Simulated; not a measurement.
**NS+ (singlet): wave-function methods side by side at distance N1–S2 = 1.734 Å, 6-31G**

Aim: climb from Hartree-Fock through coupled cluster and multireference methods for NS+ (singlet) at one geometry and basis, and see what each rung misses.

Computed with an electronic-structure code, Gaussian basis. Level: 6-31G, core rule «outside noble gas», up to 6 orbitals frozen.

The runs, in order: UHF; CCSD(T) on RHF; CCSD(T) on UHF; BCCD(T) on RHF; CISD; CCSDT(Q) on RHF; CCSDT(Q) on UHF; CISDTQ; CCSDTQ on RHF; CCSDTQ on UHF; CASSCF and MRCISD+Q, 2 electrons in 2 orbitals; CASSCF and NEVPT2, 2 electrons in 2 orbitals; CASSCF and MRCISD+Q, 10 electrons in 8 orbitals; CASSCF and NEVPT2, 10 electrons in 8 orbitals; Full CI.

37 further runs of the same task are left out: 8 for a known fault of the program, 28 that didn't finish, 1 set aside as unsound or not needed. Runs told in other sessions of the task aren't counted.

## (1) The system

The geometry derives from a PBE0/def2-TZVP stationary point (not a proven minimum). One bond is set to the value named and the two fragments are kept rigid.

2 atoms, charge 1, spin multiplicity 1.

Atoms are counted from 1 here; the program's logs count them from 0.

Bond lengths: N1–S2 1.734 Å.

In the tables R marks a restricted determinant and U an unrestricted one; 'pair' is the active space of 2 electrons in 2 orbitals; 'valence' is the active space of 10 electrons in 8 orbitals; energies count from the table's Hartree-Fock row.

## (2) UHF

The input, in.yaml:

```yaml
crystal:
  periodic: [false, false, false]
  atoms:
    - {symbol: N, position_ang: [0.000000, 0.000000, 0.000000]}
    - {symbol: S, position_ang: [0.000000, 0.000000, 1.734000]}
basis:
  gaussian: {orbitals: 6-31G}
total_charge: 1
magnetization: {spin_polarized: true, initial_magnetization: 0}
hamiltonian: {xc: hf}
output: {orbitals: {seedname: orbitals}}
```

Run with:

```console
dft run in.yaml --threads 1 --pin off --events-out ev --progress --plain --max-ram 2393MiB
```

The log of the run:

```text
Functional definition: HF
  name "HF"
  cite "Fock, Z. Phys. 61, 126 (1930) doi:10.1007/BF01340294"
  parent pbe
  exchange = exact_x
  correlation = 0
272 factors; integrals over basis functions are off by at most 1.7e-4 eV
mean field evaluation 1: about -12279.3908 eV, gradient 2.5e1 eV
mean field evaluation 2: about -12279.4732 eV, gradient 2.5e1 eV
mean field evaluation 4: about -12282.5395 eV, gradient 1.9e0 eV
mean field evaluation 8: about -12282.6384 eV, gradient 2.7e-1 eV
mean field evaluation 16: about -12282.6387 eV, gradient 8.1e-5 eV
mean field evaluation 32: about -12285.8711 eV, gradient 8.4e-1 eV
mean field evaluation 64: about -12272.9154 eV, gradient 2.5e1 eV
mean field evaluation 96: about -12282.5410 eV, gradient 1.8e-1 eV
mean field -12285.91208146 eV, -451.4989413034 hartree, gradient 3.7e-5 eV, S^2 1.746499; 7 other end points of the search recorded, 0 dependent functions left out
reference -12285.91208146 eV, -451.4989413034 hartree; 11, 11 occupied and 11, 11 virtual orbitals, 272 factors
Total energy: -12285.91208146 eV, -451.4989413034 hartree
```

Run time: 0.31 s. Hardware: 1 thread of Arm Neoverse V1, shared host.

From the report: ⟨S²⟩ of the determinant 1.746 (pure singlet: 0.00). The determinant of HF (⟨S²⟩ 1.75) is far from a pure spin state, so its energy mixes those of several spin states; that is harmless only where they are near-degenerate.

The unrestricted solution breaks the spin symmetry, so the restricted determinant is unstable here.

## (3) CCSD(T) on RHF

The input, in.yaml:

```yaml
crystal:
  periodic: [false, false, false]
  atoms:
    - {symbol: N, position_ang: [0.000000, 0.000000, 0.000000]}
    - {symbol: S, position_ang: [0.000000, 0.000000, 1.734000]}
basis:
  gaussian: {orbitals: 6-31G}
total_charge: 1
magnetization: {spin_polarized: false}
correlation: {method: ccsd_t, electrons: outside_noble_gas}
output: {forces: true}
```

Same command.

The log of the run, cut to the lines that bear on the results:

```text
Functional definition: HF
  name "HF"
  cite "Fock, Z. Phys. 61, 126 (1930) doi:10.1007/BF01340294"
  parent pbe
[...]
272 factors; integrals over basis functions are off by at most 1.7e-4 eV
[...]
mean field -12282.65743083 eV, -451.3793350988 hartree, gradient 1.3e-6 eV, S^2 0.000000; 6 other end points of the search recorded, 0 dependent functions left out; unrestricted orbitals would lower it
[...]
determinant -12282.65743083 eV, -451.3793350988 hartree, with singles and doubles -12289.84974540 eV, -451.6436477841 hartree
determinant -12282.63869179 eV, -451.3786464518 hartree, with singles and doubles -12289.85530784 eV, -451.6438521999 hartree
determinant -12282.65743083 eV, -451.3793350988 hartree, with singles and doubles -12289.88846512 eV, -451.6450707076 hartree
determinant -12282.63869179 eV, -451.3786464518 hartree, with singles and doubles -12289.85793770 eV, -451.6439488457 hartree
[...]
unrestricted determinant -12285.91208146 eV, -451.4989413032 hartree, S^2 1.7465
6 core orbitals not correlated: weight in the atoms' cores, before any rotation towards them, 1.000 or more for the frozen orbitals, at most 0.000 for the correlated occupied ones
reference -12282.63869179 eV, -451.3786464518 hartree; 5, 5 occupied and 11, 11 virtual orbitals, 272 factors
second order -8.76171341 eV of doubles, -0.00000000 eV of singles
cycle   1  -5.61468028 eV  change     2.7e0 eV  update   2.8e-1
[...]
cycle  13  -7.21922255 eV  change   -2.2e-6 eV  update   9.5e-7
perturbative correction -0.49694673 eV, -0.0182624553 hartree
WARN: the results are in doubt because among natural orbitals full CI differs from the method by -0.202 eV
[...]
Total energy: -12290.35486106 eV, -451.6622104424 hartree
Atom 0 at     0.000000     0.000000     0.000000 Å, force    -0.000000    -0.000000     4.037294 eV/Å
Atom 1 at     0.000000     0.000000     1.734000 Å, force     0.000000    -0.000000    -4.037294 eV/Å
Dipole moment:    -0.000000    -0.000000     0.262139 e Å
In doubt: among natural orbitals full CI differs from the method by -0.202 eV
```

Wall time 0.76 s (1 thread of Arm Neoverse V1, shared host).

From the report: correlation -7.7162 eV; T1 0.047; largest double amplitude 0.23. The program marks this result as in doubt; its last lines say why.

## (4) CCSD(T) on UHF

Changes to in.yaml since step 3:

```diff
@@ -8,3 +8,3 @@
 total_charge: 1
-magnetization: {spin_polarized: false}
+magnetization: {spin_polarized: true, initial_magnetization: 0}
 correlation: {method: ccsd_t, electrons: outside_noble_gas}
```

Same command.

The log of the run, cut to the lines that bear on the results:

```text
Functional definition: HF
  name "HF"
  cite "Fock, Z. Phys. 61, 126 (1930) doi:10.1007/BF01340294"
  parent pbe
[...]
272 factors; integrals over basis functions are off by at most 1.7e-4 eV
[...]
mean field -12285.91208146 eV, -451.4989413034 hartree, gradient 2.3e-6 eV, S^2 1.746500; 10 other end points of the search recorded, 0 dependent functions left out
determinant -12285.91208146 eV, -451.4989413034 hartree, with singles and doubles -12289.76763381 eV, -451.6406302387 hartree
determinant -12284.23203606 eV, -451.4372007736 hartree, with singles and doubles -12290.30025632 eV, -451.6602037550 hartree
determinant -12285.91208146 eV, -451.4989413034 hartree, with singles and doubles -12290.01462127 eV, -451.6497068606 hartree
determinant -12284.23203606 eV, -451.4372007736 hartree, with singles and doubles -12290.35450039 eV, -451.6621971880 hartree
[...]
6 core orbitals not correlated: weight in the atoms' cores, before any rotation towards them, 1.000 or more for the frozen orbitals, at most 0.000 for the correlated occupied ones
reference -12285.91208146 eV, -451.4989413034 hartree; 5, 5 occupied and 11, 11 virtual orbitals, 272 factors
second order -2.39567471 eV of doubles, -0.00000000 eV of singles
cycle   1  -4.10253827 eV  change    1.5e-6 eV  update   2.2e-6
cycle   2  -4.10253741 eV  change    8.6e-7 eV  update   1.6e-6
perturbative correction -0.22011346 eV, -0.0080890204 hartree
WARN: the results are in doubt because among natural orbitals full CI differs from the method by -0.174 eV
[...]
Total energy: -12290.23473233 eV, -451.6577957929 hartree
Atom 0 at     0.000000     0.000000     0.000000 Å, force     0.000000    -0.000000     4.549885 eV/Å
Atom 1 at     0.000000     0.000000     1.734000 Å, force    -0.000000     0.000000    -4.549885 eV/Å
Dipole moment:     0.000000     0.000000     0.272377 e Å
In doubt: among natural orbitals full CI differs from the method by -0.174 eV
```

Run time: 1.5 s. Hardware: 1 thread of Arm Neoverse V1, shared host.

From the report: ⟨S²⟩ of the determinant 1.746 (pure singlet: 0.00); correlation -4.3227 eV; T1 0.139; largest double amplitude 0.28. The determinant of CCSD(T) (⟨S²⟩ 1.75) is far from a pure spin state, so its energy mixes those of several spin states; high orders of coupled cluster remove much of that, low ones don't. Mind the lines of doubt at the end of the log.

## (5) BCCD(T) on RHF

The input, in.yaml:

```yaml
crystal:
  periodic: [false, false, false]
  atoms:
    - {symbol: N, position_ang: [0.000000, 0.000000, 0.000000]}
    - {symbol: S, position_ang: [0.000000, 0.000000, 1.734000]}
basis:
  gaussian: {orbitals: 6-31G}
total_charge: 1
magnetization: {spin_polarized: false}
correlation: {method: bccd_t, electrons: outside_noble_gas}
```

Launched as before.

The log of the run, cut to the lines that bear on the results:

```text
Functional definition: HF
  name "HF"
  cite "Fock, Z. Phys. 61, 126 (1930) doi:10.1007/BF01340294"
  parent pbe
[...]
272 factors; integrals over basis functions are off by at most 1.7e-4 eV
[...]
mean field -12282.65743083 eV, -451.3793350988 hartree, gradient 1.3e-6 eV, S^2 0.000000; 6 other end points of the search recorded, 0 dependent functions left out; unrestricted orbitals would lower it
[...]
determinant -12282.65743083 eV, -451.3793350988 hartree, with singles and doubles -12289.84974540 eV, -451.6436477841 hartree
determinant -12282.63869179 eV, -451.3786464518 hartree, with singles and doubles -12289.85530784 eV, -451.6438521999 hartree
determinant -12282.65743083 eV, -451.3793350988 hartree, with singles and doubles -12289.88846512 eV, -451.6450707076 hartree
determinant -12282.63869179 eV, -451.3786464518 hartree, with singles and doubles -12289.85793770 eV, -451.6439488457 hartree
[...]
unrestricted determinant -12285.91208146 eV, -451.4989413032 hartree, S^2 1.7465
6 core orbitals not correlated: weight in the atoms' cores, before any rotation towards them, 1.000 or more for the frozen orbitals, at most 0.000 for the correlated occupied ones
reference -12282.63869179 eV, -451.3786464518 hartree; 5, 5 occupied and 11, 11 virtual orbitals, 272 factors
second order -8.76171341 eV of doubles, -0.00000000 eV of singles
cycle   1  -7.02701392 eV  change    1.9e-1 eV  update   8.4e-2
[...]
cycle  10  -7.15376755 eV  change   -1.0e-6 eV  update   4.2e-6
perturbative correction -0.58380659 eV, -0.0214544964 hartree
WARN: the results are in doubt because among natural orbitals full CI differs from the method by -0.212 eV
Total energy: -12290.37626593 eV, -451.6629970568 hartree
In doubt: among natural orbitals full CI differs from the method by -0.212 eV
```

It took 0.69 s on 1 thread of Arm Neoverse V1, shared host.

From the report: correlation -7.7376 eV; largest double amplitude 0.23. The program marks this result as in doubt; its last lines say why.

## (6) CISD

Changes to in.yaml since step 5:

```diff
@@ -8,3 +8,2 @@
 total_charge: 1
-magnetization: {spin_polarized: false}
-correlation: {method: bccd_t, electrons: outside_noble_gas}
+correlation: {active_space: {ras: {orbitals: [5, 0, 11], electrons: 10, max_holes: 2, max_particles: 2}, fixed_orbitals: true}}
```

Launched as before.

The log of the run:

```text
Functional definition: HF
  name "HF"
  cite "Fock, Z. Phys. 61, 126 (1930) doi:10.1007/BF01340294"
  parent pbe
  exchange = exact_x
  correlation = 0
272 factors; integrals over basis functions are off by at most 1.7e-4 eV
mean field evaluation 1: about -12279.4288 eV, gradient 3.6e1 eV
mean field evaluation 2: about -12279.4318 eV, gradient 3.6e1 eV
mean field evaluation 4: about -12282.5416 eV, gradient 2.7e0 eV
mean field evaluation 8: about -12282.6385 eV, gradient 2.5e-1 eV
mean field evaluation 16: about -12282.6387 eV, gradient 9.8e-5 eV
mean field evaluation 32: about -12282.6057 eV, gradient 3.1e0 eV
mean field -12282.65743083 eV, -451.3793350988 hartree, gradient 1.3e-6 eV, S^2 0.000000; 3 other end points of the search recorded, 0 dependent functions left out
reference -12282.65743083 eV, -451.3793350988 hartree; 11, 11 occupied and 11, 11 virtual orbitals, 272 factors
state -12288.92048096 eV, -451.6094979459 hartree
Total energy: -12288.92048096 eV, -451.6094979459 hartree
```

Run time: 0.36 s. Hardware: 1 thread of Arm Neoverse V1, shared host.

From the report: 1,206 determinants.

## (7) CCSDT(Q) on RHF

Changes to in.yaml since step 6:

```diff
@@ -8,2 +8,3 @@
 total_charge: 1
-correlation: {active_space: {ras: {orbitals: [5, 0, 11], electrons: 10, max_holes: 2, max_particles: 2}, fixed_orbitals: true}}
+magnetization: {spin_polarized: false}
+correlation: {method: ccsdt_q, electrons: outside_noble_gas}
```

Launched as before.

The log of the run, cut to the lines that bear on the results:

```text
Functional definition: HF
  name "HF"
  cite "Fock, Z. Phys. 61, 126 (1930) doi:10.1007/BF01340294"
  parent pbe
[...]
456 factors; integrals over basis functions are off by at most 3.7e-8 eV
[...]
mean field -12282.65771240 eV, -451.3793454461 hartree, gradient 1.3e-6 eV, S^2 0.000000; 5 other end points of the search recorded, 0 dependent functions left out; unrestricted orbitals would lower it
determinant -12282.65771240 eV, -451.3793454461 hartree, with singles and doubles -12289.84993454 eV, -451.6436547350 hartree
determinant -12282.63898604 eV, -451.3786572653 hartree, with singles and doubles -12289.85693605 eV, -451.6439120355 hartree
determinant -12282.65771240 eV, -451.3793454461 hartree, with singles and doubles -12289.88863702 eV, -451.6450770249 hartree
determinant -12282.63898604 eV, -451.3786572653 hartree, with singles and doubles -12289.85809196 eV, -451.6439545145 hartree
[...]
unrestricted determinant -12285.91220214 eV, -451.4989457381 hartree, S^2 1.7465
6 core orbitals not correlated: weight in the atoms' cores, before any rotation towards them, 1.000 or more for the frozen orbitals, at most 0.000 for the correlated occupied ones
reference -12282.63898604 eV, -451.3786572653 hartree; 5, 5 occupied and 11, 11 virtual orbitals, 456 factors
second order -8.76173152 eV of doubles, -0.00000000 eV of singles
cycle   1  -5.61460320 eV  change     2.7e0 eV  update   3.0e-1
[...]
cycle  17  -7.68398962 eV  change    9.0e-7 eV  update   2.3e-7
perturbative correction -0.19133359 eV, -0.0070313797 hartree
WARN: these amplitudes may be one of several solutions (largest doubles amplitude 0.25, level shift 0.88 eV)
Total energy: -12290.51430925 eV, -451.6680700550 hartree
```

Run time: 1.3 s. Hardware: 1 thread of Arm Neoverse V1, shared host.

From the report: correlation -7.8753 eV; T1 0.039; largest double amplitude 0.25. The report flags that the cluster equations may have other roots.

## (8) CCSDT(Q) on UHF

Changes to in.yaml since step 7:

```diff
@@ -8,3 +8,3 @@
 total_charge: 1
-magnetization: {spin_polarized: false}
+magnetization: {spin_polarized: true, initial_magnetization: 0}
 correlation: {method: ccsdt_q, electrons: outside_noble_gas}
```

Launched as before.

The log of the run, cut to the lines that bear on the results:

```text
Functional definition: HF
  name "HF"
  cite "Fock, Z. Phys. 61, 126 (1930) doi:10.1007/BF01340294"
  parent pbe
[...]
456 factors; integrals over basis functions are off by at most 3.7e-8 eV
[...]
mean field -12285.91220214 eV, -451.4989457382 hartree, gradient 2.3e-6 eV, S^2 1.746478; 10 other end points of the search recorded, 0 dependent functions left out
determinant -12285.91220214 eV, -451.4989457382 hartree, with singles and doubles -12289.76783552 eV, -451.6406376515 hartree
determinant -12284.23226158 eV, -451.4372090612 hartree, with singles and doubles -12290.30046025 eV, -451.6602112494 hartree
determinant -12285.91220214 eV, -451.4989457382 hartree, with singles and doubles -12290.01483859 eV, -451.6497148468 hartree
determinant -12284.23226158 eV, -451.4372090612 hartree, with singles and doubles -12290.35466699 eV, -451.6622033102 hartree
determinant -12283.92982811 eV, -451.4260948364 hartree, with singles and doubles -12289.82385195 eV, -451.6426962175 hartree
determinant -12282.65771240 eV, -451.3793454461 hartree, with singles and doubles -12289.85333533 eV, -451.6437797118 hartree
determinant -12282.63898604 eV, -451.3786572653 hartree, with singles and doubles -12289.87018290 eV, -451.6443988485 hartree
6 core orbitals not correlated: weight in the atoms' cores, before any rotation towards them, 1.000 or more for the frozen orbitals, at most 0.000 for the correlated occupied ones
reference -12285.91220214 eV, -451.4989457382 hartree; 5, 5 occupied and 11, 11 virtual orbitals, 456 factors
second order -2.39572637 eV of doubles, -0.00000000 eV of singles
cycle   1  -2.66333258 eV  change   -2.7e-1 eV  update   1.1e-1
[...]
cycle  27  -4.38471760 eV  change    1.4e-7 eV  update   1.0e-7
perturbative correction -0.10784572 eV, -0.0039632573 hartree
WARN: the results are in doubt because among natural orbitals full CI differs from the method by -0.164 eV
Total energy: -12290.40476546 eV, -451.6640443950 hartree
In doubt: among natural orbitals full CI differs from the method by -0.164 eV
```

It took 4.8 s on 1 thread of Arm Neoverse V1, shared host.

From the report: ⟨S²⟩ of the determinant 1.746 (pure singlet: 0.00); correlation -4.4926 eV; T1 0.147; largest double amplitude 0.31. The determinant of CCSDT(Q) (⟨S²⟩ 1.75) is far from a pure spin state, so its energy mixes those of several spin states; high orders of coupled cluster remove much of that, low ones don't. The program marks this result as in doubt; its last lines say why.

## (9) CISDTQ

The input, in.yaml:

```yaml
crystal:
  periodic: [false, false, false]
  atoms:
    - {symbol: N, position_ang: [0.000000, 0.000000, 0.000000]}
    - {symbol: S, position_ang: [0.000000, 0.000000, 1.734000]}
basis:
  gaussian: {orbitals: 6-31G}
total_charge: 1
correlation: {active_space: {ras: {orbitals: [5, 0, 11], electrons: 10, max_holes: 4, max_particles: 4}, fixed_orbitals: true}}
```

Launched as before.

The log of the run:

```text
Functional definition: HF
  name "HF"
  cite "Fock, Z. Phys. 61, 126 (1930) doi:10.1007/BF01340294"
  parent pbe
  exchange = exact_x
  correlation = 0
272 factors; integrals over basis functions are off by at most 1.7e-4 eV
mean field evaluation 1: about -12279.4288 eV, gradient 3.6e1 eV
mean field evaluation 2: about -12279.4318 eV, gradient 3.6e1 eV
mean field evaluation 4: about -12282.5416 eV, gradient 2.7e0 eV
mean field evaluation 8: about -12282.6385 eV, gradient 2.5e-1 eV
mean field evaluation 16: about -12282.6387 eV, gradient 9.8e-5 eV
mean field evaluation 32: about -12282.6057 eV, gradient 3.1e0 eV
mean field -12282.65743083 eV, -451.3793350988 hartree, gradient 1.3e-6 eV, S^2 0.000000; 3 other end points of the search recorded, 0 dependent functions left out
reference -12282.65743083 eV, -451.3793350988 hartree; 11, 11 occupied and 11, 11 virtual orbitals, 272 factors
state -12290.31305722 eV, -451.6606741796 hartree
Total energy: -12290.31305722 eV, -451.6606741796 hartree
```

Run time: 1.7 s. Hardware: 1 thread of Arm Neoverse V1, shared host.

From the report: 139,540 determinants.

## (10) CCSDTQ on RHF

Changes to in.yaml since step 9:

```diff
@@ -8,2 +8,3 @@
 total_charge: 1
-correlation: {active_space: {ras: {orbitals: [5, 0, 11], electrons: 10, max_holes: 4, max_particles: 4}, fixed_orbitals: true}}
+magnetization: {spin_polarized: false}
+correlation: {method: ccsdtq, electrons: outside_noble_gas}
```

Launched as before.

The log of the run, cut to the lines that bear on the results:

```text
Functional definition: HF
  name "HF"
  cite "Fock, Z. Phys. 61, 126 (1930) doi:10.1007/BF01340294"
  parent pbe
[...]
456 factors; integrals over basis functions are off by at most 3.7e-8 eV
[...]
mean field -12282.65771240 eV, -451.3793454461 hartree, gradient 1.3e-6 eV, S^2 0.000000; 5 other end points of the search recorded, 0 dependent functions left out; unrestricted orbitals would lower it
determinant -12282.65771240 eV, -451.3793454461 hartree, with singles and doubles -12289.84993454 eV, -451.6436547350 hartree
determinant -12282.63898604 eV, -451.3786572653 hartree, with singles and doubles -12289.85693605 eV, -451.6439120355 hartree
determinant -12282.65771240 eV, -451.3793454461 hartree, with singles and doubles -12289.88863702 eV, -451.6450770249 hartree
determinant -12282.63898604 eV, -451.3786572653 hartree, with singles and doubles -12289.85809196 eV, -451.6439545145 hartree
[...]
unrestricted determinant -12285.91220214 eV, -451.4989457381 hartree, S^2 1.7465
6 core orbitals not correlated: weight in the atoms' cores, before any rotation towards them, 1.000 or more for the frozen orbitals, at most 0.000 for the correlated occupied ones
reference -12282.63898604 eV, -451.3786572653 hartree; 5, 5 occupied and 11, 11 virtual orbitals, 456 factors
second order -8.76173152 eV of doubles, -0.00000000 eV of singles
cycle   1  -5.61460139 eV  change     2.7e0 eV  update   3.0e-1
[...]
cycle  18  -7.81661737 eV  change    5.4e-8 eV  update   3.2e-7
WARN: these amplitudes may be one of several solutions (largest doubles amplitude 0.25, level shift 0.88 eV)
Total energy: -12290.45560341 eV, -451.6659126553 hartree
```

Wall time 6.5 s (1 thread of Arm Neoverse V1, shared host).

From the report: correlation -7.8166 eV; T1 0.039; largest double amplitude 0.25. The report flags that the cluster equations may have other roots.

(Part 1 of 2 ends here.)
